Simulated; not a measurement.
**RbAu, first-principles data**

RbAu:
```cif
data_AuRb
_chemical_formula_sum 'Rb1 Au1'
_space_group_name_H-M_alt 'P 1'
_space_group_IT_number 1
_cell_length_a 4.09622
_cell_length_b 4.09622
_cell_length_c 4.09622
_cell_angle_alpha 90.000
_cell_angle_beta 90.000
_cell_angle_gamma 90.000
loop_
_space_group_symop_operation_xyz
  'x, y, z'
loop_
_atom_site_label
_atom_site_type_symbol
_atom_site_fract_x
_atom_site_fract_y
_atom_site_fract_z
_atom_site_occupancy
Rb1 Rb 0.50000 0.50000 0.50000 1
Au1 Au 0.00000 0.00000 0.00000 1
```

Space group Pm-3m (No. 221), CsCl type; conventional cell a = b = c = 4.0962 Å, α = β = γ = 90.00°.

Method: the unnamed program at the r²SCAN level (PAW). The cell and atoms are relaxed at this level. Other levels are named where they apply.

**Cell and energy**

```
Property                                                       Value
-----------------------------------------------------  -------------
Volume per atom                                             34.37 Å³
Density                                                   6.82 g/cm³
Formation energy from the elements (no fitted shifts)  -0.30 eV/atom
```

**Electronic structure**

```
Quantity                                                                                        Result
--------------------------------------------------------------  --------------------------------------
Band gap                                                                            0.53 eV (indirect)
Valence-band maximum                                                                              at R
Conduction-band minimum                                                    at X (3 equivalent valleys)
Smallest direct gap on the standard path                                                       1.91 eV
Electron effective mass                                         0.13, 0.50, 0.50 mₑ (principal values)
Electron effective mass with spin–orbit coupling                0.13, 0.50, 0.50 mₑ (principal values)
Weight of the conduction-edge state by species (Voronoi cells)                        Au 55 %, Rb 45 %
Hole effective mass                                                                0.18 mₑ (isotropic)
Hole effective mass with spin–orbit coupling                                       0.18 mₑ (isotropic)
Weight of the valence-edge state by species (Voronoi cells)                            Au 94 %, Rb 6 %
HSE06 gap on the r²SCAN cell                                                                   0.30 eV
Gap with spin–orbit coupling                                                                   0.49 eV
```

**Mechanics**

```
Item                                  Result
----------------------------------  --------
Bulk modulus (Birch–Murnaghan fit)  16.0 GPa
Pressure derivative B′                   5.0
```

**Charges**

```
Quantity                      Value
-------------  --------------------
Bader charges  Rb +0.78, Au -0.78 e
```

Measured values beside these (the calculation is for a static lattice, so differences also hold thermal and zero-point effects unless the basis says static lattice):

| quantity | measured | r²SCAN | basis and source |
|---|---|---|---|
| gap (eV) | 2.50 | 0.53 (0.49 with spin–orbit coupling); HSE06 0.30 | room temperature; as given in M. J. van Setten, M. Giantomassi, X. Gonze et al., Physical review. B. (2017), arXiv:1709.07349 |

The first step of the workflow began from a Materials Project structure, measured or hypothetical; the Crystallography Open Database files this formula in space group No. 221, but the cells were not matched. Its standing as an ambient phase is unchecked. The cell was relaxed with r²SCAN under the symmetry of its start; whether a distortion lowers the energy is not shown. The references are the lowest solids computed at this level, not always the standard phases. Scalar-relativistic: spin–orbit coupling is off unless named, which matters more the heavier the elements.

Potentials: the later of the program's two PAW sets.
